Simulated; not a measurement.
**MgNH (triplet): the correlation ladder at scale of all distances = 1.000, 6-31G**

How much of the correlation energy of MgNH (triplet) does each wave-function method recover here?

Computed with an electronic-structure code, Gaussian basis. Level: 6-31G, core rule «outside noble gas», up to 6 orbitals frozen.

The runs, in order: UHF; CCSD(T) on ROHF; CCSD(T) on UHF; BCCD(T) on ROHF; CISD as a restricted active space (open shells left free, so some higher excitations enter); CCSDT(Q) on ROHF; CCSDT(Q) on UHF; CISDTQ; CCSDTQ on ROHF; CCSDTQ on UHF; CASSCF and MRCISD+Q, 4 electrons in 4 orbitals; CASSCF and NEVPT2, 4 electrons in 4 orbitals; Full CI.

22 further runs of the same task are left out: 8 for a known fault of the program, 10 that didn't finish, 4 set aside as unsound or not needed. Runs told in other sessions of the task aren't counted.

**1. The system**

The geometry derives from a PBE0/def2-TZVP stationary point (not a proven minimum). All distances are scaled together.

3 atoms, charge 0, spin multiplicity 3.

Atoms are counted from 1 here; the program's logs count them from 0.

Bond lengths: N1–Mg2 1.882 Å, N1–H3 1.011 Å. Angles: Mg2–N1–H3 180.0°.

Coordinates:

```
N     0.00000    0.00000    0.29023
Mg    0.00000    0.00000   -1.59147
H     0.00000    0.00000    1.30123
```

In the tables R marks a restricted open-shell determinant and U an unrestricted one; 'pair' is the active space of 4 electrons in 4 orbitals; energies count from the table's Hartree-Fock row.

**2. UHF**

File in.yaml:

```yaml
crystal:
  periodic: [false, false, false]
  atoms:
    - {symbol: N, position_ang: [0.000000, 0.000000, 0.290233]}
    - {symbol: Mg, position_ang: [0.000000, 0.000000, -1.591467]}
    - {symbol: H, position_ang: [0.000000, 0.000000, 1.301233]}
basis:
  gaussian: {orbitals: 6-31G}
magnetization: {spin_polarized: true, initial_magnetization: 2}
hamiltonian: {xc: hf}
output: {orbitals: {seedname: orbitals}}
```

Started as:

```console
dft run in.yaml --threads 1 --pin off --events-out ev --progress --plain --max-ram 2393MiB
```

Standard output:

```text
Functional definition: HF
  name "HF"
  cite "Fock, Z. Phys. 61, 126 (1930) doi:10.1007/BF01340294"
  parent pbe
  exchange = exact_x
  correlation = 0
296 factors; integrals over basis functions are off by at most 2.7e-4 eV
mean field evaluation 1: about -6924.8962 eV, gradient 1.6e1 eV
mean field evaluation 2: about -6924.9414 eV, gradient 1.6e1 eV
mean field evaluation 4: about -6926.6899 eV, gradient 1.6e0 eV
mean field evaluation 8: about -6926.7700 eV, gradient 1.9e-1 eV
mean field evaluation 16: about -6922.4348 eV, gradient 1.7e1 eV
mean field evaluation 32: about -6925.0660 eV, gradient 2.7e-1 eV
mean field -6926.77109342 eV, -254.5541425490 hartree, gradient 2.5e-5 eV, S^2 2.006330; 0 other end points of the search recorded, 0 dependent functions left out
reference -6926.77109342 eV, -254.5541425490 hartree; 11, 9 occupied and 13, 15 virtual orbitals, 296 factors
Total energy: -6926.77109342 eV, -254.5541425490 hartree
```

It took 0.18 s on 1 thread of INTEL XEON PLATINUM 8581C at 2.10GHz, shared host.

From the report: ⟨S²⟩ of the determinant 2.006 (pure triplet: 2.00).

**3. CCSD(T) on ROHF**

Changes to in.yaml since step 2:

```diff
@@ -8,4 +8,3 @@
   gaussian: {orbitals: 6-31G}
-magnetization: {spin_polarized: true, initial_magnetization: 2}
-hamiltonian: {xc: hf}
-output: {orbitals: {seedname: orbitals}}
+magnetization: {spin_polarized: false, initial_magnetization: 2}
+correlation: {method: ccsd_t, electrons: outside_noble_gas}
```

Launched as before.

Standard output (excerpt; [...] marks lines left out):

```text
Functional definition: HF
  name "HF"
  cite "Fock, Z. Phys. 61, 126 (1930) doi:10.1007/BF01340294"
  parent pbe
[...]
296 factors; integrals over basis functions are off by at most 2.7e-4 eV
[...]
mean field -6926.72735516 eV, -254.5525351976 hartree, gradient 2.7e-6 eV, S^2 2.000000; 5 other end points of the search recorded, 0 dependent functions left out
[...]
determinant -6926.72735516 eV, -254.5525351976 hartree, with singles and doubles -6929.59419351 eV, -254.6578895638 hartree
determinant -6924.94714576 eV, -254.4871137088 hartree, with singles and doubles -6927.82162724 eV, -254.5927489549 hartree
6 core orbitals not correlated: weight in the atoms' cores, before any rotation towards them, 1.000 or more for the frozen orbitals, at most 0.000 for the correlated occupied ones
reference -6926.72735516 eV, -254.5525351976 hartree; 5, 3 occupied and 13, 15 virtual orbitals, 296 factors
second order -2.48294896 eV of doubles, -0.02120204 eV of singles
cycle   1  -2.86788193 eV  change   -1.0e-3 eV  update   1.7e-3
[...]
cycle   9  -2.86988886 eV  change    3.3e-6 eV  update   2.7e-6
perturbative correction -0.05557666 eV, -0.0020424046 hartree
Total energy: -6929.65282068 eV, -254.6600440725 hartree
```

Run time: 0.6 s. Hardware: 1 thread of INTEL XEON PLATINUM 8581C at 2.10GHz, shared host.

From the report: correlation -2.9255 eV; T1 0.028; largest double amplitude 0.05.

**4. CCSD(T) on UHF**

Changes to in.yaml since step 3:

```diff
@@ -8,3 +8,3 @@
   gaussian: {orbitals: 6-31G}
-magnetization: {spin_polarized: false, initial_magnetization: 2}
+magnetization: {spin_polarized: true, initial_magnetization: 2}
 correlation: {method: ccsd_t, electrons: outside_noble_gas}
```

Same command.

Standard output (excerpt; [...] marks lines left out):

```text
Functional definition: HF
  name "HF"
  cite "Fock, Z. Phys. 61, 126 (1930) doi:10.1007/BF01340294"
  parent pbe
[...]
296 factors; integrals over basis functions are off by at most 2.7e-4 eV
[...]
mean field -6926.77109342 eV, -254.5541425490 hartree, gradient 1.8e-6 eV, S^2 2.006330; 7 other end points of the search recorded, 0 dependent functions left out
determinant -6926.77109342 eV, -254.5541425490 hartree, with singles and doubles -6929.59505661 eV, -254.6579212822 hartree
determinant -6925.09145035 eV, -254.4924168048 hartree, with singles and doubles -6927.82338322 eV, -254.5928134859 hartree
6 core orbitals not correlated: weight in the atoms' cores, before any rotation towards them, 1.000 or more for the frozen orbitals, at most 0.000 for the correlated occupied ones
reference -6926.77109342 eV, -254.5541425490 hartree; 5, 3 occupied and 13, 15 virtual orbitals, 296 factors
second order -2.47201912 eV of doubles, -0.00000000 eV of singles
cycle   1  -2.82501121 eV  change   -1.0e-3 eV  update   1.8e-3
[...]
cycle   9  -2.82714484 eV  change    3.3e-6 eV  update   2.6e-6
perturbative correction -0.05505290 eV, -0.0020231566 hartree
Total energy: -6929.65329116 eV, -254.6600613624 hartree
```

It took 0.81 s on 1 thread of INTEL XEON PLATINUM 8581C at 2.10GHz, shared host.

From the report: ⟨S²⟩ of the determinant 2.006 (pure triplet: 2.00); correlation -2.8822 eV; T1 0.026; largest double amplitude 0.05.

**5. BCCD(T) on ROHF**

Changes to in.yaml since step 4:

```diff
@@ -8,3 +8,3 @@
   gaussian: {orbitals: 6-31G}
-magnetization: {spin_polarized: true, initial_magnetization: 2}
-correlation: {method: ccsd_t, electrons: outside_noble_gas}
+magnetization: {spin_polarized: false, initial_magnetization: 2}
+correlation: {method: bccd_t, electrons: outside_noble_gas}
```

The command is unchanged.

Standard output (excerpt; [...] marks lines left out):

```text
Functional definition: HF
  name "HF"
  cite "Fock, Z. Phys. 61, 126 (1930) doi:10.1007/BF01340294"
  parent pbe
[...]
296 factors; integrals over basis functions are off by at most 2.7e-4 eV
[...]
mean field -6926.72735516 eV, -254.5525351976 hartree, gradient 2.7e-6 eV, S^2 2.000000; 5 other end points of the search recorded, 0 dependent functions left out
[...]
determinant -6926.72735516 eV, -254.5525351976 hartree, with singles and doubles -6929.59419351 eV, -254.6578895638 hartree
determinant -6924.94714576 eV, -254.4871137088 hartree, with singles and doubles -6927.82162724 eV, -254.5927489549 hartree
6 core orbitals not correlated: weight in the atoms' cores, before any rotation towards them, 1.000 or more for the frozen orbitals, at most 0.000 for the correlated occupied ones
reference -6926.72735516 eV, -254.5525351976 hartree; 5, 3 occupied and 13, 15 virtual orbitals, 296 factors
second order -2.48294896 eV of doubles, -0.02120204 eV of singles
cycle   1  -2.85221952 eV  change    1.5e-2 eV  update   1.2e-2
[...]
cycle  11  -2.85367185 eV  change   -5.1e-7 eV  update   4.2e-6
perturbative correction -0.07065192 eV, -0.0025964102 hartree
Total energy: -6929.65167892 eV, -254.6600021139 hartree
```

Run time: 0.69 s. Hardware: 1 thread of INTEL XEON PLATINUM 8581C at 2.10GHz, shared host.

From the report: correlation -2.9243 eV; largest double amplitude 0.05.

**6. CISD as a restricted active space (open shells left free, so some higher excitations enter)**

Changes to in.yaml since step 5:

```diff
@@ -9,2 +9,2 @@
 magnetization: {spin_polarized: false, initial_magnetization: 2}
-correlation: {method: bccd_t, electrons: outside_noble_gas}
+correlation: {active_space: {ras: {orbitals: [3, 2, 13], electrons: 8, max_holes: 2, max_particles: 2}, fixed_orbitals: true}}
```

The command is unchanged.

Standard output:

```text
Functional definition: HF
  name "HF"
  cite "Fock, Z. Phys. 61, 126 (1930) doi:10.1007/BF01340294"
  parent pbe
  exchange = exact_x
  correlation = 0
296 factors; integrals over basis functions are off by at most 2.7e-4 eV
mean field evaluation 1: about -6925.0391 eV, gradient 2.1e1 eV
mean field evaluation 2: about -6925.0801 eV, gradient 2.1e1 eV
mean field evaluation 4: about -6926.6653 eV, gradient 2.9e0 eV
mean field evaluation 8: about -6926.7266 eV, gradient 2.6e-1 eV
mean field evaluation 16: about -6926.6125 eV, gradient 3.8e0 eV
mean field evaluation 32: about -6924.9471 eV, gradient 9.5e-7 eV
mean field -6926.72735516 eV, -254.5525351976 hartree, gradient 2.7e-6 eV, S^2 2.000000; 5 other end points of the search recorded, 0 dependent functions left out
reference -6926.72735516 eV, -254.5525351976 hartree; 11, 9 occupied and 13, 15 virtual orbitals, 296 factors
state -6929.49085258 eV, -254.6540918546 hartree
Total energy: -6929.49085258 eV, -254.6540918546 hartree
```

Wall time 0.6 s (1 thread of INTEL XEON PLATINUM 8581C at 2.10GHz, shared host).

From the report: 3,900 determinants.

**7. CCSDT(Q) on ROHF**

Changes to in.yaml since step 6:

```diff
@@ -9,2 +9,2 @@
 magnetization: {spin_polarized: false, initial_magnetization: 2}
-correlation: {active_space: {ras: {orbitals: [3, 2, 13], electrons: 8, max_holes: 2, max_particles: 2}, fixed_orbitals: true}}
+correlation: {method: ccsdt_q, electrons: outside_noble_gas}
```

Launched as before.

Standard output (excerpt; [...] marks lines left out):

```text
Functional definition: HF
  name "HF"
  cite "Fock, Z. Phys. 61, 126 (1930) doi:10.1007/BF01340294"
  parent pbe
[...]
501 factors; integrals over basis functions are off by at most 1.4e-7 eV
[...]
mean field -6926.72763760 eV, -254.5525455771 hartree, gradient 2.7e-6 eV, S^2 2.000000; 5 other end points of the search recorded, 0 dependent functions left out
[...]
determinant -6926.72763760 eV, -254.5525455771 hartree, with singles and doubles -6929.59446717 eV, -254.6578996208 hartree
determinant -6924.94740734 eV, -254.4871233218 hartree, with singles and doubles -6927.82189909 eV, -254.5927589451 hartree
6 core orbitals not correlated: weight in the atoms' cores, before any rotation towards them, 1.000 or more for the frozen orbitals, at most 0.000 for the correlated occupied ones
reference -6926.72763760 eV, -254.5525455771 hartree; 5, 3 occupied and 13, 15 virtual orbitals, 501 factors
second order -2.48295593 eV of doubles, -0.02120159 eV of singles
cycle   1  -2.68456125 eV  change   -1.8e-1 eV  update   6.9e-2
[...]
cycle  23  -2.93816703 eV  change   -2.5e-7 eV  update   3.6e-7
perturbative correction -0.00742002 eV, -0.0002726809 hartree
Total energy: -6929.67322466 eV, -254.6607939049 hartree
```

It took 2.9 s on 1 thread of INTEL XEON PLATINUM 8581C at 2.10GHz, shared host.

From the report: correlation -2.9456 eV; T1 0.028; largest double amplitude 0.05.

**8. CCSDT(Q) on UHF**

Changes to in.yaml since step 7:

```diff
@@ -8,3 +8,3 @@
   gaussian: {orbitals: 6-31G}
-magnetization: {spin_polarized: false, initial_magnetization: 2}
+magnetization: {spin_polarized: true, initial_magnetization: 2}
 correlation: {method: ccsdt_q, electrons: outside_noble_gas}
```

Same command.

Standard output (excerpt; [...] marks lines left out):

```text
Functional definition: HF
  name "HF"
  cite "Fock, Z. Phys. 61, 126 (1930) doi:10.1007/BF01340294"
  parent pbe
[...]
501 factors; integrals over basis functions are off by at most 1.4e-7 eV
[...]
mean field -6926.77137464 eV, -254.5541528837 hartree, gradient 1.8e-6 eV, S^2 2.006329; 7 other end points of the search recorded, 0 dependent functions left out
determinant -6926.77137464 eV, -254.5541528837 hartree, with singles and doubles -6929.59533011 eV, -254.6579313330 hartree
determinant -6925.09171114 eV, -254.4924263888 hartree, with singles and doubles -6927.82365560 eV, -254.5928234958 hartree
6 core orbitals not correlated: weight in the atoms' cores, before any rotation towards them, 1.000 or more for the frozen orbitals, at most 0.000 for the correlated occupied ones
reference -6926.77137464 eV, -254.5541528837 hartree; 5, 3 occupied and 13, 15 virtual orbitals, 501 factors
second order -2.47202645 eV of doubles, -0.00000000 eV of singles
cycle   1  -2.64570223 eV  change   -1.7e-1 eV  update   6.9e-2
[...]
cycle  22  -2.89511216 eV  change   -4.6e-7 eV  update   4.0e-7
perturbative correction -0.00897193 eV, -0.0003297125 hartree
Total energy: -6929.67545873 eV, -254.6608760057 hartree
```

Run time: 2.8 s. Hardware: 1 thread of INTEL XEON PLATINUM 8581C at 2.10GHz, shared host.

From the report: ⟨S²⟩ of the determinant 2.006 (pure triplet: 2.00); correlation -2.9041 eV; T1 0.026; largest double amplitude 0.05.

**9. CISDTQ**

Changes to in.yaml since step 8:

```diff
@@ -8,3 +8,3 @@
   gaussian: {orbitals: 6-31G}
-magnetization: {spin_polarized: true, initial_magnetization: 2}
-correlation: {method: ccsdt_q, electrons: outside_noble_gas}
+magnetization: {spin_polarized: false, initial_magnetization: 2}
+correlation: {active_space: {ras: {orbitals: [3, 2, 13], electrons: 8, max_holes: 4, max_particles: 4}, fixed_orbitals: true}}
```

Launched as before.

Standard output:

```text
Functional definition: HF
  name "HF"
  cite "Fock, Z. Phys. 61, 126 (1930) doi:10.1007/BF01340294"
  parent pbe
  exchange = exact_x
  correlation = 0
296 factors; integrals over basis functions are off by at most 2.7e-4 eV
mean field evaluation 1: about -6925.0391 eV, gradient 2.1e1 eV
mean field evaluation 2: about -6925.0801 eV, gradient 2.1e1 eV
mean field evaluation 4: about -6926.6653 eV, gradient 2.9e0 eV
mean field evaluation 8: about -6926.7266 eV, gradient 2.6e-1 eV
mean field evaluation 16: about -6926.6125 eV, gradient 3.8e0 eV
mean field evaluation 32: about -6924.9471 eV, gradient 9.5e-7 eV
mean field -6926.72735516 eV, -254.5525351976 hartree, gradient 2.7e-6 eV, S^2 2.000000; 5 other end points of the search recorded, 0 dependent functions left out
reference -6926.72735516 eV, -254.5525351976 hartree; 11, 9 occupied and 13, 15 virtual orbitals, 296 factors
state -6929.66810533 eV, -254.6606057731 hartree
Total energy: -6929.66810533 eV, -254.6606057731 hartree
```

Wall time 3.6 s (1 thread of INTEL XEON PLATINUM 8581C at 2.10GHz, shared host).

From the report: 274,840 determinants.

**10. CCSDTQ on ROHF**

Changes to in.yaml since step 9:

```diff
@@ -9,2 +9,2 @@
 magnetization: {spin_polarized: false, initial_magnetization: 2}
-correlation: {active_space: {ras: {orbitals: [3, 2, 13], electrons: 8, max_holes: 4, max_particles: 4}, fixed_orbitals: true}}
+correlation: {method: ccsdtq, electrons: outside_noble_gas}
```

Launched as before.

Standard output (excerpt; [...] marks lines left out):

```text
Functional definition: HF
  name "HF"
  cite "Fock, Z. Phys. 61, 126 (1930) doi:10.1007/BF01340294"
  parent pbe
[...]
501 factors; integrals over basis functions are off by at most 1.4e-7 eV
[...]
mean field -6926.72763760 eV, -254.5525455771 hartree, gradient 2.7e-6 eV, S^2 2.000000; 5 other end points of the search recorded, 0 dependent functions left out
[...]
determinant -6926.72763760 eV, -254.5525455771 hartree, with singles and doubles -6929.59446717 eV, -254.6578996208 hartree
determinant -6924.94740734 eV, -254.4871233218 hartree, with singles and doubles -6927.82189909 eV, -254.5927589451 hartree
6 core orbitals not correlated: weight in the atoms' cores, before any rotation towards them, 1.000 or more for the frozen orbitals, at most 0.000 for the correlated occupied ones
reference -6926.72763760 eV, -254.5525455771 hartree; 5, 3 occupied and 13, 15 virtual orbitals, 501 factors
second order -2.48295593 eV of doubles, -0.02120159 eV of singles
cycle   1  -2.68456125 eV  change   -1.8e-1 eV  update   7.0e-2
[...]
cycle  22  -2.94578205 eV  change    7.9e-8 eV  update   5.9e-7
Total energy: -6929.67341965 eV, -254.6608010708 hartree
```

It took 22 s on 1 thread of INTEL XEON PLATINUM 8581C at 2.10GHz, shared host; peak memory 0.25 GiB.

From the report: correlation -2.9458 eV; T1 0.027; largest double amplitude 0.05.

**11. CCSDTQ on UHF**

Changes to in.yaml since step 10:

```diff
@@ -8,3 +8,3 @@
   gaussian: {orbitals: 6-31G}
-magnetization: {spin_polarized: false, initial_magnetization: 2}
+magnetization: {spin_polarized: true, initial_magnetization: 2}
 correlation: {method: ccsdtq, electrons: outside_noble_gas}
```

Launched as before.

Standard output (excerpt; [...] marks lines left out):

```text
Functional definition: HF
  name "HF"
  cite "Fock, Z. Phys. 61, 126 (1930) doi:10.1007/BF01340294"
  parent pbe
[...]
501 factors; integrals over basis functions are off by at most 1.4e-7 eV
[...]
mean field -6926.77137464 eV, -254.5541528837 hartree, gradient 1.8e-6 eV, S^2 2.006329; 7 other end points of the search recorded, 0 dependent functions left out
determinant -6926.77137464 eV, -254.5541528837 hartree, with singles and doubles -6929.59533011 eV, -254.6579313330 hartree
determinant -6925.09171114 eV, -254.4924263888 hartree, with singles and doubles -6927.82365560 eV, -254.5928234958 hartree
6 core orbitals not correlated: weight in the atoms' cores, before any rotation towards them, 1.000 or more for the frozen orbitals, at most 0.000 for the correlated occupied ones
reference -6926.77137464 eV, -254.5541528837 hartree; 5, 3 occupied and 13, 15 virtual orbitals, 501 factors
second order -2.47202645 eV of doubles, -0.00000000 eV of singles
cycle   1  -2.64570223 eV  change   -1.7e-1 eV  update   6.9e-2
[...]
cycle  22  -2.90274994 eV  change    1.9e-7 eV  update   4.5e-7
Total energy: -6929.67412458 eV, -254.6608269766 hartree
```

Wall time 22 s (1 thread of INTEL XEON PLATINUM 8581C at 2.10GHz, shared host); peak memory 0.25 GiB.

From the report: ⟨S²⟩ of the determinant 2.006 (pure triplet: 2.00); correlation -2.9027 eV; T1 0.026; largest double amplitude 0.05.

**12. CASSCF and MRCISD+Q, 4 electrons in 4 orbitals**

Changes to in.yaml since step 11:

```diff
@@ -8,3 +8,3 @@
   gaussian: {orbitals: 6-31G}
-magnetization: {spin_polarized: true, initial_magnetization: 2}
-correlation: {method: ccsdtq, electrons: outside_noble_gas}
+magnetization: {spin_polarized: false, initial_magnetization: 2}
+correlation: {method: fic_mrcisd_q, electrons: outside_noble_gas, active_space: {window: {electrons: 4, orbitals: 4}}}
```

Launched as before.

Standard output (excerpt; [...] marks lines left out):

```text
Functional definition: HF
  name "HF"
  cite "Fock, Z. Phys. 61, 126 (1930) doi:10.1007/BF01340294"
  parent pbe
[...]
296 factors; integrals over basis functions are off by at most 2.7e-4 eV
[...]
mean field -6926.72735516 eV, -254.5525351976 hartree, gradient 2.7e-6 eV, S^2 2.000000; 5 other end points of the search recorded, 0 dependent functions left out
reference -6926.72735516 eV, -254.5525351976 hartree; 11, 9 occupied and 13, 15 virtual orbitals, 296 factors
state -6927.24897047 eV, -254.5717042069 hartree
contracted CI cycle   1: correlation 0.00000000 eV, 0.0000000000 hartree, residual 1.25e1 eV
contracted CI cycle   2: correlation -2.11635819 eV, -0.0777747288 hartree, residual 2.50e0 eV
contracted CI cycle   3: correlation -2.25106316 eV, -0.0827250452 hartree, residual 9.34e-1 eV
contracted CI cycle   4: correlation -2.27254702 eV, -0.0835145627 hartree, residual 3.41e-1 eV
[...]
contracted CI cycle   4: correlation -2.40653963 eV, -0.0884387003 hartree, residual 3.75e-1 eV
contracted CI cycle   5: correlation -2.41016779 eV, -0.0885720325 hartree, residual 1.73e-1 eV
contracted CI cycle   6: correlation -2.41090143 eV, -0.0885989932 hartree, residual 6.73e-2 eV
contracted CI cycle   7: correlation -2.41100408 eV, -0.0886027655 hartree, residual 2.50e-2 eV
contracted CI cycle   8: correlation -2.41102000 eV, -0.0886033507 hartree, residual 1.05e-2 eV
contracted CI cycle   9: correlation -2.41102265 eV, -0.0886034481 hartree, residual 4.28e-3 eV
contracted CI cycle  10: correlation -2.41102307 eV, -0.0886034636 hartree, residual 1.60e-3 eV
contracted CI cycle  11: correlation -2.41102313 eV, -0.0886034657 hartree, residual 6.27e-4 eV
state -6927.10668213 eV, -254.5664752066 hartree; corrected -6929.63531041 eV, -254.6594005820 hartree
state -6927.24897047 eV, -254.5717042069 hartree; corrected -6929.64014313 eV, -254.6595781813 hartree
Total energy: -6929.64014313 eV, -254.6595781813 hartree
```

Run time: 1 s. Hardware: 1 thread of INTEL XEON PLATINUM 8581C at 2.10GHz, shared host.

From the report: 18 determinants; active occupations 1.98, 1.00, 1.00, 0.02.

[end of part 1 of 2]

Hardware used for the timed runs behind this: one thread of Intel Xeon Platinum 8581C. The machines were shared with other jobs. The program was a development build.
